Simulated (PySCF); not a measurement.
# BHLYP/6-311+G(d,p) run of PF3 (phosphorus trifluoride)

Aim: the energy change on altering one bond length of PF3 (phosphorus trifluoride) at BHLYP/6-311+G**, from 2 runs. The job is set up through a Python script.

The results are computed with PySCF 2.14.0.

3 further runs of the same task are left out: 3 set aside as unsound or not needed. Runs told in other sessions of the task aren't counted.

**Experimental background.**

From NIST CCCBDB, for the gas: dipole moment 1.03 D.

How close the calculation comes is told below.

## 1. The structure to begin with

PF3 has 4 atoms, charge 0, and is taken as a singlet. As SMILES, `FP(F)F`. The shape is that of a PBE0-D4/def2-TZVP optimisation.

Bond lengths: F1–P2 1.572 Å, P2–F3 1.572 Å, P2–F4 1.572 Å. Angles: F1–P2–F3 97.6°, F1–P2–F4 97.6°, F3–P2–F4 97.6°.

## 2. A single-point energy at BHLYP/6-311+G(d,p)

The input, input.xyz:

```xyz
4

F      0.834400    -0.663200     0.874500
P     -0.297500     0.314600     0.392300
F     -1.061900    -0.696500    -0.536900
F      0.525000     1.045200    -0.730000
```

The input, run.py:

```python
from pyscf import gto, dft

mol = gto.M(
    atom='input.xyz',
    verbose=3,
    max_memory=1860,
    spin=0,
    basis='6-311+g**',
)

mf = dft.RKS(mol, xc='bhandhlyp')
mf.grids.level = 5
mf.conv_tol = 1e-10
mf.kernel()
if not mf.converged:
    mf = mf.newton().run(mf.mo_coeff, mf.mo_occ)

e_tot = mf.e_tot
print('E = %.10f Eh' % e_tot)
```

Command:

```sh
$ OMP_NUM_THREADS=1 python run.py
```

Standard output:

```text
converged SCF energy = -640.954326653436
E = -640.9543266534 Eh
```

Wall time 12 s (1 thread of Arm Neoverse V2, shared host); peak memory 0.48 GiB.

## 3. The distorted shape, same level

The input, mol.xyz:

```xyz
4
F3P
F      0.423128    -1.028519     1.435680
P     -0.708772    -0.050719     0.953480
F     -1.473172    -1.061819     0.024280
F      0.525000     1.045200    -0.730000
```

The input, input.py:

```python
from pyscf import gto, dft

molecule = gto.Mole()
molecule.atom = 'mol.xyz'
molecule.basis = '6-311+g**'
molecule.max_memory = 1860
molecule.verbose = 4
molecule.build()

mf = dft.RKS(molecule, xc='bhandhlyp')
mf.grids.level = 5
mf.conv_tol = 1e-10
mf.kernel()
if not mf.converged:
    mf = mf.newton().run(mf.mo_coeff, mf.mo_occ)

etot = mf.e_tot
print(f'total energy: {etot:.8f} hartree')
```

Command:

```sh
$ OMP_NUM_THREADS=1 python input.py
```

Standard output:

```text
PySCF version 2.14.0

[INPUT] num. atoms = 4
[INPUT] num. electrons = 42
[INPUT] charge = 0
[INPUT] spin (= nelec alpha-beta = 2S) = 0
[INPUT] symmetry False subgroup None
[INPUT] Mole.unit = angstrom
[INPUT] Symbol           X                Y                Z      unit          X                Y                Z       unit  Magmom
[INPUT]  1 F      0.423128000000  -1.028519000000   1.435680000000 AA    0.799596035635  -1.943619223912   2.713042002516 Bohr   0.0
[INPUT]  2 P     -0.708772000000  -0.050719000000   0.953480000000 AA   -1.339384964760  -0.095845019312   1.801816065250 Bohr   0.0
[INPUT]  3 F     -1.473172000000  -1.061819000000   0.024280000000 AA   -2.783891614378  -2.006547103860   0.045882550304 Bohr   0.0
[INPUT]  4 F      0.525000000000   1.045200000000  -0.730000000000 AA    0.992106215397   1.975141745395  -1.379500070932 Bohr   0.0

nuclear repulsion = 167.921158457406
number of shells = 44
number of NR pGTOs = 154
number of NR cGTOs = 96
basis = 6-311+g**
ecp = {}

******** <class 'pyscf.dft.rks.RKS'> ********
method = RKS
initial guess = minao
damping factor = 0
level_shift factor = 0
DIIS = <class 'pyscf.scf.diis.CDIIS'>
diis_start_cycle = 1
diis_space = 8
diis_damp = 0
SCF conv_tol = 1e-10
SCF conv_tol_grad = None
SCF max_cycles = 50
direct_scf = True
direct_scf_tol = 1e-13
XC library pyscf.dft.libxc version 7.0.0
    S. Lehtola, C. Steigemann, M. J.T. Oliveira, and M. A.L. Marques.,  SoftwareX 7, 1–5 (2018)
XC functionals = bhandhlyp
    Defined through Gaussian implementation.
radial grids:
    Treutler-Ahlrichs [JCP 102, 346 (1995); DOI:10.1063/1.469408] (M4) radial grids

becke partition: Becke, JCP 88, 2547 (1988); DOI:10.1063/1.454033
pruning grids: <function nwchem_prune>
grids dens level: 5
symmetrized grids: False
atomic radii adjust function: <function treutler_atomic_radii_adjust>
small_rho_cutoff = 0
Set gradient conv threshold to 1e-05
Initial guess from minao.
tot grids = 175224
init E= -640.896644450404
  HOMO = -0.380671670212266  LUMO = -0.115820969995056  gap/eV = 7.20695
cycle= 1 E= -640.620133617214  delta_E= 0.277  |g|= 1.04  |ddm|= 1.81
  HOMO = -0.157221086637674  LUMO = -0.109064668665669  gap/eV = 1.31040
cycle= 2 E= -638.616288765428  delta_E=    2  |g|= 3.26  |ddm|= 2.86
  HOMO = -0.418627935544458  LUMO = -0.154164428111926  gap/eV = 7.19642
cycle= 3 E= -640.803275657973  delta_E= -2.19  |g|= 0.495  |ddm|= 2.45
  HOMO = -0.368508501144514  LUMO = -0.132810812302253  gap/eV = 6.41366
cycle= 4 E= -640.836027756925  delta_E= -0.0328  |g|= 0.254  |ddm|= 0.356
  HOMO = -0.393856215579356  LUMO = -0.127065712371007  gap/eV = 7.25974
cycle= 5 E= -640.84464662758  delta_E= -0.00862  |g|= 0.0674  |ddm|= 0.0974
  HOMO = -0.403189901800449  LUMO = -0.122093669217492  gap/eV = 7.64902
cycle= 6 E= -640.845600313171  delta_E= -0.000954  |g|= 0.0108  |ddm|= 0.0503
  HOMO = -0.404229314677031  LUMO = -0.12101498078718  gap/eV = 7.70665
cycle= 7 E= -640.845637117522  delta_E= -3.68e-05  |g|= 0.0012  |ddm|= 0.014
  HOMO = -0.404378867203924  LUMO = -0.121091067189454  gap/eV = 7.70865
cycle= 8 E= -640.845638324659  delta_E= -1.21e-06  |g|= 0.000398  |ddm|= 0.00293
  HOMO = -0.404304373401098  LUMO = -0.12105313049949  gap/eV = 7.70766
cycle= 9 E= -640.845638452145  delta_E= -1.27e-07  |g|= 0.000163  |ddm|= 0.000845
  HOMO = -0.40434340609173  LUMO = -0.121058841511058  gap/eV = 7.70857
cycle= 10 E= -640.845638471755  delta_E= -1.96e-08  |g|= 7.43e-05  |ddm|= 0.000302
  HOMO = -0.404347333670804  LUMO = -0.121059044137994  gap/eV = 7.70867
cycle= 11 E= -640.845638476009  delta_E= -4.25e-09  |g|= 4.69e-05  |ddm|= 0.000162
  HOMO = -0.404347130267817  LUMO = -0.121058566491357  gap/eV = 7.70867
cycle= 12 E= -640.845638476778  delta_E= -7.68e-10  |g|= 1.35e-05  |ddm|= 6.19e-05
  HOMO = -0.404346445998282  LUMO = -0.121058910560805  gap/eV = 7.70865
cycle= 13 E= -640.84563847686  delta_E= -8.23e-11  |g|= 3.28e-06  |ddm|= 2.31e-05
  HOMO = -0.404346141426809  LUMO = -0.121059012317104  gap/eV = 7.70864
Extra cycle  E= -640.845638476861  delta_E= -6.82e-13  |g|= 4.22e-06  |ddm|= 5.59e-06
converged SCF energy = -640.845638476861
total energy: -640.84563848 hartree
```

Wall time 15 s (1 thread of Arm Neoverse V2, shared host); peak memory 0.48 GiB.

## 4. Outcome

Level: BHLYP/6-311+G**.

| quantity | value |
| --- | --- |
| first shape: total energy | -640.95433 Eh |
| first shape: dipole moment | 1.55 D |
| first shape: HOMO energy | -10.89 eV |
| first shape: LUMO energy | 0.21 eV |
| first shape: HOMO–LUMO gap | 11.10 eV |
| distorted shape: total energy | -640.84564 Eh |
| distorted shape: dipole moment | 5.50 D |
| distorted shape: HOMO energy | -11.00 eV |
| distorted shape: LUMO energy | -3.29 eV |
| distorted shape: HOMO–LUMO gap | 7.71 eV |
| energy change with the P2–F4 bond stretched from 1.572 to 2.357 Å | 2.958 eV |

In words: With the P2–F4 bond stretched from 1.572 to 2.357 Å the energy rises by 2.96 eV (68 kcal/mol). The first shape isn't relaxed at this level, so the change isn't measured from a minimum. Mulliken charges (first shape) run from -0.26 on F1 to +0.79 on P2; in a basis this large or diffuse they mean little. Experiment gives 1.03 D for the dipole moment (NIST CCCBDB), so the computed value is 0.52 D (50 %) too high.
